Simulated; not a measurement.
In LDA (plane waves, PAW), SiC in the wurtzite structure (P6_3mc) relaxes to a = 3.056 Å, c = 5.016 Å. Si has 4 nearest neighbours from 1.87 Å (tetrahedral); C has 4 nearest neighbours from 1.87 Å (tetrahedral). Against the elements it lies at -0.28 eV/atom, with no fitted shifts.

The Kohn–Sham gap is 2.13 eV (indirect). The valence maximum lies at Γ and the conduction minimum at K (2 equivalent valleys). The electron mass is 0.26, 0.43, 0.43 mₑ (principal values).

An equation-of-state fit gives a bulk modulus of 231 GPa. The relaxed-ion elastic constants in GPa are C11 = 522, C12 = 115, C13 = 59.9, C33 = 564, C44 = 155. The elastic constants imply a Debye temperature near 1150 K. Perturbation theory gives ε∞ = 6.89 (xx = yy), 7.24 (zz). Letting the ions move raises it to ε0 = 10.2 (xx = yy), 11.3 (zz). Born charges are Si +2.76, C -2.76 e. The phonon dispersion is stable (no imaginary branch). Without the LO–TO term the highest mode at Γ lies at 841 cm⁻¹.

Measured, for comparison: gap (eV) 3.33 [temperature not stated; as given in Daiki Deguchi, Kazunori Sato, Hiori Kino et al., Japanese Journal of Applied Physics (2016), arXiv:1512.06930] against 2.13; a (Å) 3.076 [room temperature; as given in Beate Paulus, Fa-Jian Shi, Hermann Stoll, Journal of Physics Condensed Matter (1997), arXiv:cond-mat/9701136] against 3.056; c (Å) 5.048 [room temperature; as given in Beate Paulus, Fa-Jian Shi, Hermann Stoll, Journal of Physics Condensed Matter (1997), arXiv:cond-mat/9701136] against 5.016. The calculation is for a static lattice.

The cell was relaxed with LDA under the symmetry of its start. The references are the lowest solids computed at this level, not always the standard phases.

Potentials: the earlier of the program's two PAW sets. The files were generated under PBE; for other functionals the program regenerates the frozen cores, and for LDA and PBEsol the local potential too.
